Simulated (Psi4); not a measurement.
# CH3F (fluoromethane): B3LYP/6-31G(d) (spherical functions)

What is the energy change on altering one bond length of CH3F (fluoromethane) at B3LYP/6-31G* (spherical functions)? 

The calculation is run with Psi4 1.11.

2 further runs of the same task are left out: 1 that didn't finish, 1 set aside as unsound or not needed.

**Experimental background.**

NIST CCCBDB quotes, for the gas: dipole moment 1.85 D.

The runs below are set against these values where they give the same quantity.

### 1 The system as given

CH3F: 5 atoms, total charge 0, spin state singlet. As SMILES, `CF`. Geometry: relaxed at PBE0-D4/def2-TZVP.

Bond lengths: C1–F2 1.376 Å, C1–H3 1.092 Å, C1–H4 1.092 Å, C1–H5 1.092 Å. Angles: F2–C1–H3 109.1°, F2–C1–H4 109.1°, F2–C1–H5 109.1°, H3–C1–H4 109.9°, H3–C1–H5 109.9°, H4–C1–H5 109.9°.

### 2 Energy and forces at B3LYP/6-31G(d) (spherical functions)

Input file input.dat:

```
memory 1.6 GB

molecule {
  0 1
  C     -0.050700     0.032900     0.007800
  F      1.094100    -0.710500    -0.168600
  H     -0.918700    -0.626900    -0.058000
  H     -0.104800     0.796000    -0.772000
  H     -0.019800     0.508500     0.990700
  units angstrom
  symmetry c1
}

set {
  puream true
  e_convergence 1e-09
  d_convergence 1e-08
  scf_type pk
  dft_radial_points 99
  dft_spherical_points 590
}

result, w = gradient("b3lyp/6-31G*", return_wfn=True)
oeprop(w, "DIPOLE", "MULLIKEN_CHARGES", "MAYER_INDICES")
print_variables()
```

Run with:

```
$ psi4 -n 1 input.dat output.dat
```

output.dat:

```text
Psi4 1.11 release

gradient() will perform analytic gradient computation.

   => Loading Basis Set <=

    Name: 6-31G*
    Role: ORBITAL
    Keyword: BASIS

         ---------------------------------------------------------
                                   SCF
                              RKS Reference
                        1 Threads,   1525 MiB Core
         ---------------------------------------------------------

  ==> Geometry <==

    Molecular point group: c1
    Full point group: C1

    Geometry (in Angstrom), charge = 0, multiplicity = 1:

       Center              X                  Y                   Z               Mass
    ------------   -----------------  -----------------  -----------------  -----------------
         C           -0.612876164948     0.397978703491     0.094437582678    12.000000000000
         F            0.531923835052    -0.345421296509    -0.081962417322    18.998403162730
         H           -1.480876164948    -0.261821296509     0.028637582678     1.007825032230
         H           -0.666976164948     1.161078703491    -0.685362417322     1.007825032230
         H           -0.581976164948     0.873578703491     1.077337582678     1.007825032230

  Running in c1 symmetry.

  Rotational constants: A =      5.23213  B =      0.86385  C =      0.86384 [cm^-1]
  Rotational constants: A = 156855.16735  B =  25897.45528  C =  25897.36324 [MHz]
  Nuclear repulsion =   37.451250055602642

  Charge       = 0
  Multiplicity = 1
  Electrons    = 18
  Nalpha       = 9
  Nbeta        = 9

  ==> Algorithm <==

  SCF Algorithm Type is PK.
  DIIS enabled.
  MOM disabled.
  Fractional occupation disabled.
  Guess Type is SAD.
  Energy threshold   = 1.00e-09
  Density threshold  = 1.00e-08
  Integral threshold = 1.00e-12

  ==> Primary Basis <==

  Basis Set: 6-31G*
    Blend: 6-31G*
    Number of shells: 18
    Number of basis functions: 34
    Number of Cartesian functions: 36
    Spherical Harmonics?: true
    Max angular momentum: 2

  ==> DFT Potential <==

   => LibXC <=

    Version 7.1.2

   => Composite Functional: B3LYP <=

    B3LYP Hyb-GGA Exchange-Correlation Functional

    Deriv               =              1
    GGA                 =           TRUE
    Meta                =          FALSE

    Exchange Hybrid     =           TRUE
    MP2 Hybrid          =          FALSE

   => Exchange Functionals <=

    0.0800   Slater exchange
    0.7200         Becke 88

   => Exact (HF) Exchange <=

    0.2000               HF

   => Correlation Functionals <=

    0.1900   Vosko, Wilk & Nusair (VWN5_RPA)
    0.8100   Lee, Yang & Parr

   => LibXC Density Thresholds  <==

    XC_HYB_GGA_XC_B3LYP:  1.00E-15

   => Molecular Quadrature <=

    Radial Scheme          =       TREUTLER
    Pruning Scheme         =           NONE
    Nuclear Scheme         =       TREUTLER

    Blocking Scheme        =         OCTREE
    BS radius alpha        =              1
    Pruning alpha          =              1
    Radial Points          =             99
    Spherical Points       =            590
    Total Points           =         279316
    Total Blocks           =           2085
    Max Points             =            256
    Max Functions          =             34
    Weights Tolerance      =       1.00E-15

  ==> Integral Setup <==

  Using in-core PK algorithm.
   Calculation information:
      Number of atoms:                   5
      Number of AO shells:              18
      Number of primitives:             42
      Number of atomic orbitals:        36
      Number of basis functions:        34

      Integral cutoff                 1.00e-12
      Number of threads:                 1

  Performing in-core PK
  Using 354620 doubles for integral storage.
  We computed 14705 shell quartets total.
  Whereas there are 14706 unique shell quartets.

  ==> DiskJK: Disk-Based J/K Matrices <==

    J tasked:                  Yes
    K tasked:                  Yes
    wK tasked:                  No
    Memory [MiB]:              877
    Schwarz Cutoff:          1E-12

  Cached 100.0% of DFT collocation blocks in 0.261 [GiB].

  Minimum eigenvalue in the overlap matrix is 1.8842856636E-02.
  Reciprocal condition number of the overlap matrix is 4.5293575397E-03.
    Using symmetric orthogonalization.

  ==> Pre-Iterations <==

  SCF Guess: Superposition of Atomic Densities via on-the-fly atomic UHF (no occupation information).

   -------------------------
    Irrep   Nso     Nmo
   -------------------------
     A         34      34
   -------------------------
    Total      34      34
   -------------------------

  ==> Iterations <==

                        Total Energy        Delta E     RMS |[F,P]|

   @RKS iter SAD:  -139.33757605412828   -1.39338e+02   0.00000e+00
   @RKS iter   1:  -139.65696441785667   -3.19388e-01   1.15904e-02 ADIIS/DIIS
   @RKS iter   2:  -139.65976584610632   -2.80143e-03   1.15605e-02 ADIIS/DIIS
   @RKS iter   3:  -139.73166986517526   -7.19040e-02   6.13552e-04 ADIIS/DIIS
   @RKS iter   4:  -139.73179485404529   -1.24989e-04   2.74920e-04 ADIIS/DIIS
   @RKS iter   5:  -139.73182178568200   -2.69316e-05   6.99241e-05 DIIS
   @RKS iter   6:  -139.73182389179547   -2.10611e-06   2.77525e-06 DIIS
   @RKS iter   7:  -139.73182389601462   -4.21915e-09   1.54497e-07 DIIS
   @RKS iter   8:  -139.73182389602718   -1.25624e-11   2.70079e-08 DIIS
   @RKS iter   9:  -139.73182389602758   -3.97904e-13   1.86874e-09 DIIS
  Energy and wave function converged.

  ==> Post-Iterations <==

   Electrons on quadrature grid:
      Ntotal   =   18.0000000382 ; deviation = 3.820e-08

    Orbital Energies [Eh]
    ---------------------

    Doubly Occupied:

       1A    -24.658475     2A    -10.245439     3A     -1.174031
       4A     -0.695069     5A     -0.475060     6A     -0.473834
       7A     -0.473815     8A     -0.331272     9A     -0.331263

    Virtual:

      10A      0.106266    11A      0.138560    12A      0.166188
      13A      0.166211    14A      0.521778    15A      0.547676
      16A      0.547683    17A      0.846231    18A      0.846285
      19A      0.873509    20A      0.981275    21A      1.252167
      22A      1.262498    23A      1.262504    24A      1.522636
      25A      1.522639    26A      1.833598    27A      1.833612
      28A      1.937951    29A      2.100609    30A      2.193728
      31A      2.193775    32A      2.434586    33A      2.434602
      34A      2.989706

    Final Occupation by Irrep:
              A
    DOCC [     9 ]
    NA   [     9 ]
    NB   [     9 ]

  @RKS Final Energy:  -139.73182389602758

   => Energetics <=

    Nuclear Repulsion Energy =             37.4512500556026424
    One-Electron Energy =                -266.7639321659398206
    Two-Electron Energy =                 103.3527117361946068
    DFT Exchange-Correlation Energy =     -13.7718535218850313
    Empirical Dispersion Energy =           0.0000000000000000
    VV10 Nonlocal Energy =                  0.0000000000000000
    Total Energy =                       -139.7318238960275778

Computation Completed

Properties will be evaluated at   0.000000,   0.000000,   0.000000 [a0]

Properties computed using the SCF density matrix

 Multipole Moments:

 ------------------------------------------------------------------------------------
     Multipole            Electronic (a.u.)      Nuclear  (a.u.)        Total (a.u.)
 ------------------------------------------------------------------------------------

 L = 1.  Multiply by 2.5417464519 to convert [e a0] to [Debye]
 Dipole X            :          2.5067372           -3.0609235           -0.5541863
 Dipole Y            :         -1.6279907            1.9878344            0.3598437
 Dipole Z            :         -0.3862348            0.4716312            0.0853964
 Magnitude           :                                                    0.6662601

 ------------------------------------------------------------------------------------

	total time  =          5 seconds =       0.08 minutes

         ------------------------------------------------------------
                                   SCF GRAD
         ------------------------------------------------------------

  ==> Geometry <==

    Molecular point group: c1
    Full point group: C1

    Geometry (in Angstrom), charge = 0, multiplicity = 1:

       Center              X                  Y                   Z               Mass
    ------------   -----------------  -----------------  -----------------  -----------------
         C           -0.612876164948     0.397978703491     0.094437582678    12.000000000000
         F            0.531923835052    -0.345421296509    -0.081962417322    18.998403162730
         H           -1.480876164948    -0.261821296509     0.028637582678     1.007825032230
         H           -0.666976164948     1.161078703491    -0.685362417322     1.007825032230
         H           -0.581976164948     0.873578703491     1.077337582678     1.007825032230

  Nuclear repulsion =   37.451250055602642

  ==> Basis Set <==

  Basis Set: 6-31G*
    Blend: 6-31G*
    Number of shells: 18
    Number of basis functions: 34
    Number of Cartesian functions: 36
    Spherical Harmonics?: true
    Max angular momentum: 2

  ==> DirectJKGrad: Integral-Direct SCF Gradients <==

    Gradient:                    1
    J tasked:                  Yes
    K tasked:                  Yes
    wK tasked:                  No
    Integrals threads:           1
    Schwarz Cutoff:          1E-12

  ==> DFT Potential <==

   => LibXC <=

    Version 7.1.2

   => Composite Functional: B3LYP <=

    B3LYP Hyb-GGA Exchange-Correlation Functional

    Deriv               =              1
    GGA                 =           TRUE
    Meta                =          FALSE

    Exchange Hybrid     =           TRUE
    MP2 Hybrid          =          FALSE

   => Exchange Functionals <=

    0.0800   Slater exchange
    0.7200         Becke 88

   => Exact (HF) Exchange <=

    0.2000               HF

   => Correlation Functionals <=

    0.1900   Vosko, Wilk & Nusair (VWN5_RPA)
    0.8100   Lee, Yang & Parr

   => LibXC Density Thresholds  <==

    XC_HYB_GGA_XC_B3LYP:  1.00E-15

   => Molecular Quadrature <=

    Radial Scheme          =       TREUTLER
    Pruning Scheme         =           NONE
    Nuclear Scheme         =       TREUTLER

    Blocking Scheme        =         OCTREE
    BS radius alpha        =              1
    Pruning alpha          =              1
    Radial Points          =             99
    Spherical Points       =            590
    Total Points           =         279316
    Total Blocks           =           2085
    Max Points             =            256
    Max Functions          =             34
    Weights Tolerance      =       1.00E-15

  -Total Gradient:
     Atom            X                  Y                   Z
    ------   -----------------  -----------------  -----------------
       1       -0.000977945643     0.000561512461     0.000160552701
       2       -0.005472851719     0.003553941396     0.000846983444
       3        0.003283481667     0.000296058143    -0.000113650406
       4        0.001661318556    -0.002475975207     0.001258815917
       5        0.001505374558    -0.001935308432    -0.002152585516

	total time  =          1 seconds =       0.02 minutes

Properties will be evaluated at   0.000000,   0.000000,   0.000000 [a0]
OEProp: No title given, name of density matrix used for the following properties is 'SCF density'

 Multipole Moments:

 ------------------------------------------------------------------------------------
     Multipole            Electronic (a.u.)      Nuclear  (a.u.)        Total (a.u.)
 ------------------------------------------------------------------------------------

 L = 1.  Multiply by 2.5417464519 to convert [e a0] to [Debye]
 Dipole X            :          2.5067372           -3.0609235           -0.5541863
 Dipole Y            :         -1.6279907            1.9878344            0.3598437
 Dipole Z            :         -0.3862348            0.4716312            0.0853964
 Magnitude           :                                                    0.6662601

 ------------------------------------------------------------------------------------
  Mulliken Charges: (a.u.)
   Center  Symbol    Alpha    Beta     Spin     Total
       1     C     3.04263  3.04263  0.00000 -0.08527
       2     F     4.66858  4.66858  0.00000 -0.33715
       3     H     0.42959  0.42959  0.00000  0.14082
       4     H     0.42960  0.42960  0.00000  0.14079
       5     H     0.42960  0.42960  0.00000  0.14080

   Total alpha =  9.00000, Total beta =  9.00000, Total charge = -0.00000

  Mayer Bond Indices:

  Irrep: 1 Size: 5 x 5

                 1                   2                   3                   4                   5

    1     0.00000000000000     0.92721047430335     0.94015115452230     0.94015515978006     0.94015741356612
    2     0.92721047430335     0.00000000000000     0.01117565853327     0.01118815132282     0.01118059851558
    3     0.94015115452230     0.01117565853327     0.00000000000000    -0.01161784595217    -0.01161674005010
    4     0.94015515978006     0.01118815132282    -0.01161784595217     0.00000000000000    -0.01161661764576
    5     0.94015741356612     0.01118059851558    -0.01161674005010    -0.01161661764576     0.00000000000000

  Atomic Valences:

 #  #
 Irrep: 1
      1:    3.747674202171827
      2:    0.960754882675020
      3:    0.928092227053299
      4:    0.928108847504955
      5:    0.928104654385836

  Variable Map:
  ----------------------------------------------------------------------------
  "CURRENT ENERGY"              =>    -139.731823896028
  "CURRENT REFERENCE ENERGY"    =>    -139.731823896028
  "DD SOLVATION ENERGY"         =>       0.000000000000
  "DFT FUNCTIONAL TOTAL ENERGY" =>    -139.731823896028
  "DFT TOTAL ENERGY"            =>    -139.731823896028
  "DFT VV10 ENERGY"             =>       0.000000000000
  "DFT XC ENERGY"               =>     -13.771853521885
  "GRID ELECTRONS ALPHA"        =>       9.000000019098
  "GRID ELECTRONS BETA"         =>       9.000000019098
  "GRID ELECTRONS TOTAL"        =>      18.000000038195
  "NUCLEAR REPULSION ENERGY"    =>      37.451250055603
  "ONE-ELECTRON ENERGY"         =>    -266.763932165940
  "PCM POLARIZATION ENERGY"     =>       0.000000000000
  "PE ENERGY"                   =>       0.000000000000
  "SCF ITERATION ENERGY"        =>    -139.731823896028
  "SCF ITERATIONS"              =>       9.000000000000
  "SCF TOTAL ENERGY"            =>    -139.731823896028
  "TWO-ELECTRON ENERGY"         =>     103.352711736195
  "XC GRID RADIAL POINTS"       =>      99.000000000000
  "XC GRID SPHERICAL POINTS"    =>     590.000000000000
  "XC GRID TOTAL POINTS"        =>  279316.000000000000

  Array Variable Map:
  ----------------------------------------------------------------------------
  "CURRENT DIPOLE"              =>      -0.554186327145 ... 0.085396374438 1 by 3
  "CURRENT GRADIENT"            =>      -0.000977945643 ... -0.002152585516 5 by 3
  "DFT TOTAL GRADIENT"          =>      -0.000977945643 ... -0.002152585516 5 by 3
  "DIPOLE"                      =>      -0.554186327145 ... 0.085396374438 1 by 3
  "SCF DIPOLE"                  =>      -0.554186327145 ... 0.085396374438 1 by 3
  "SCF TOTAL ENERGIES"          =>    -139.337576054128 ... -139.731823896028 1 by 10
  "SCF TOTAL GRADIENT"          =>      -0.000977945643 ... -0.002152585516 5 by 3

    Psi4 run time: 0:00:06.20
```

Run time: 7.8 s. Hardware: 1 thread of AMD EPYC 7R43 (Zen 3), shared host; peak memory 0.49 GiB.

(Part 1 of 2 ends here.)
